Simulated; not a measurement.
In the unnamed program at the PBE level (PAW), Be in the hcp (Mg type) structure (P6_3/mmc) relaxes to a = 2.262 Å, c = 3.566 Å. Be has 12 nearest neighbours from 2.21 Å (anticuboctahedral).

Electronic character: metallic (no gap).

An equation-of-state fit gives a bulk modulus of 123 GPa.

Measured, for comparison: B₀ (GPa) 117 [room temperature; sources disagree; as given in arXiv:2410.04971] against 123. The calculation is for a static lattice.

The cell was relaxed with PBE under the symmetry of its start. Axis ratios of metals converge slowly with the k-mesh, so a and c are less sure than the volume.

Potentials: the earlier of the program's two PAW sets.
